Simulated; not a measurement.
# Sulfur hexafluoride (SF₆): a ladder of functionals and wavefunction methods

How much do the methods differ for sulfur hexafluoride (SF₆)? The plan is to run it at one geometry with functionals of several rungs and with coupled cluster. The yardstick is the atomisation energy at the CCSD(T) limit.

The runs use an electronic-structure code, Gaussian basis; functionals in def2-TZVPP, the program's frozen cores in correlated methods.

Plan: LDA (SPW92), PBE-D4, revPBE-D4, BLYP-D4, r2SCAN-D4, B97M-V, PBE0-D4, B3LYP-D4, r2SCANh-D4, r2SCAN0-D4, HSE06-D4, BHLYP-D4, CAM-B3LYP-D4, LC-ωPBE, ωB97X-V, ωB97M-V, B2PLYP, PBE-QIDH; CCSD(T)/def2-SVP; CCSD(T)/def2-TZVPP; MP2/def2-QZVPP; extrapolation to the limit; RPA on PBE.

### Step 1. The relaxed structure

An earlier PBE0-D4 in a triple-zeta def2 set relaxation fixed the geometry.

SMILES `FS(F)(F)(F)(F)F`, 7 atoms, charge 0, spin multiplicity 1.

Atoms are counted from 1 here; the program's logs count them from 0.

Bond lengths: F1–S2 1.565 Å, S2–F3 1.565 Å, S2–F4 1.565 Å, S2–F5 1.565 Å, S2–F6 1.565 Å, S2–F7 1.565 Å. Angles: F1–S2–F3 90.0°, F1–S2–F4 90.0°, F1–S2–F5 180.0°, F1–S2–F6 90.0°, F1–S2–F7 90.0°, F3–S2–F4 180.0°, F3–S2–F5 90.0°, F3–S2–F6 90.0°, F3–S2–F7 90.0°, F4–S2–F5 90.0°, F4–S2–F6 90.0°, F4–S2–F7 90.0°, F5–S2–F6 90.0°, F5–S2–F7 90.0°, F6–S2–F7 180.0°.

### Step 2. LDA

This LDA is Slater exchange with PW92 correlation.

in.yaml reads:

```yaml
crystal:
  periodic: [false, false, false]
  atoms:
    - {symbol: F, position_ang: [-0.566043, -1.308394, 0.646139]}
    - {symbol: S, position_ang: [-0.000000, 0.000004, -0.000000]}
    - {symbol: F, position_ang: [1.164639, 0.012533, 1.045590]}
    - {symbol: F, position_ang: [-1.164597, -0.012545, -1.045637]}
    - {symbol: F, position_ang: [0.565994, 1.308430, -0.646119]}
    - {symbol: F, position_ang: [-0.879255, 0.858880, 0.969041]}
    - {symbol: F, position_ang: [0.879262, -0.858899, -0.969014]}
basis:
  gaussian: {orbitals: def2-TZVPP}
hamiltonian: {xc: lda}
output: {orbitals: {seedname: orbitals}}
```

Launch:

```console
$ dft run in.yaml --threads 2 --pin off --events-out ev --progress --plain --max-ram 32768MiB --backend cpu
```

Further steps of the session: PBE-D4 (GGA); revPBE-D4 (GGA); BLYP-D4 (GGA); r2SCAN-D4 (meta-GGA); B97M-V (meta-GGA); B3LYP-D4 (hybrid); r2SCANh-D4 (hybrid); r2SCAN0-D4 (hybrid); HSE06-D4 (hybrid); BHLYP-D4 (hybrid); CAM-B3LYP-D4 (range-separated); LC-ωPBE (range-separated); ωB97X-V (range-separated); ωB97M-V (range-separated); B2PLYP (double hybrid); PBE-QIDH (double hybrid); CCSD(T) in def2-SVP; CCSD(T) in def2-TZVPP; MP2 in def2-QZVPP; RPA on PBE orbitals.

Q: Predict the results of all the runs planned. Wanted: atomisation energy, CCSD(T)/CBS; farthest beyond LDA; mean size of error, GGA; mean size of error, meta-GGA; mean size of error, hybrid; mean size of error, range-separated; mean size of error, double hybrid; gap, smallest and largest; T1 diagnostic.

**Answer**, as computed:

| quantity | value |
| --- | --- |
| atomisation energy, CCSD(T)/CBS | 481.6 kcal/mol |
| functionals within 2.4 kcal/mol (0.5 %) | B97M-V, LC-ωPBE, ωB97X-V, ωB97M-V |
| farthest beyond LDA | BHLYP-D4 (-65.1 kcal/mol) |
| mean size of error, GGA | 12.7 kcal/mol |
| mean size of error, meta-GGA | 4.7 kcal/mol |
| mean size of error, hybrid | 21.1 kcal/mol |
| mean size of error, range-separated | 1.7 kcal/mol |
| mean size of error, double hybrid | 16.2 kcal/mol |
| gap, smallest and largest | 7.59 eV (LDA (SPW92)), 16.74 eV (LC-ωPBE) |
| T1 diagnostic | 0.0114 |
| triples share of the correlation energy | 3.1 % |

**Reading.** The LDA atomisation energy is off by 167.4 kcal/mol (35 %): it overbinds. PBE-D4 is off by +30.4 kcal/mol. Double hybrids carry the basis error of their MP2 part in triple zeta, and no dispersion term here, so their miss is partly the set-up's. By mean error the best rung here is range-separated (1.7 kcal/mol) and the worst beyond LDA is hybrid (21.1 kcal/mol). The mean of the hybrids holds BHLYP, with half exact exchange. RPA and LDA stand outside this count. Misses under about 2.4 kcal/mol are within the doubt on the reference itself, which lacks core-valence correlation, relativity and higher excitations. Hartree-Fock recovers 49 % of the binding; the rest is correlation. CCSD(T) in def2-SVP is off by -96.8 kcal/mol, which most functionals beat. The gap grows from 7.6 to 16.7 eV across the functionals, mostly with the share of exact exchange.

**Sources of the measured values.**

The fluorine K-edge absorption of SF₆ gas was measured by photoion yield, with the photon energy calibrated against the Kγ line of helium-like oxygen. The first resonance, a₁g, lies at 688.448 ± 0.06 eV [1]. Earlier measurements tabulated with it fall within about 0.6 eV on either side [1]. Further peaks follow at 692.082, 694.217 and 696.296 eV, each ± 0.06 eV [1], and a t₂g resonance at 699.446 eV [3]. The middle three are blends, so each maximum is better compared with a simulated band than with a single transition. The accompanying TDDFT spectrum was shifted to match the first resonance [3], and therefore does not test its absolute energy.

For F 1s ionisation, an earlier XPS value of 694.6 eV is quoted beside an edge energy about 2.4 eV higher from the calibrated work [1]. The XPS value is the closer to the usual figure of about 695 eV. If it holds, the 696.296 eV peak lies above the threshold.

Hard X-ray photoelectron spectra of the gas show states with two 1s holes and one electron promoted to an empty valence orbital. Relative to the neutral ground state, the fluorine peaks lie near 1478.5 and 1485.0 eV, and the sulphur peak near 5168.5 eV with a shoulder near 5171.0 eV, all ± 0.7 eV [4]. Relativity raises the sulphur energies appreciably, so a calculation must include it.

Potassium-ion energy loss in K + SF₆ collisions gives vertical electron affinities of −2.77 ± 0.14 and −6.33 ± 0.10 eV from fitted peaks [2]. The second is related to a dissociative attachment resonance near 5.4 eV that yields F⁻, a mismatch of 0.9 eV being considered acceptable [2].

A weak feature at lower energy loss gives 0.95 ± 0.11 eV, attributed to intact SF₆⁻ and found to agree with earlier adiabatic affinities [2]. Its reading as a vertical affinity is doubtful, because the S–F bonds lengthen markedly on attachment. An earlier adiabatic value of 0.32 ± 0.15 eV at 0 K, also quoted there [2], is far below the usual value of about 1.0 eV.

Sources

[1] "A new benchmark of soft X-ray transition energies of Ne, CO2, and SF6: paving a pathway towards ppm accuracy" (2022, doi:10.1140/epjd/s10053-022-00355-0)
[2] "SF6 Negative Ion Formation in Charge Transfer Experiments" (2024, doi:10.3390/molecules29174118)
[3] "A new benchmark of soft X-ray transition energies of Ne, CO$_2$, and SF$_6$: paving a pathway towards ppm accuracy" (2022, arXiv:2203.03725)
[4] "Cationic double K-hole pre-edge states of CS2 and SF6" (2017, doi:10.1038/s41598-017-13607-6)
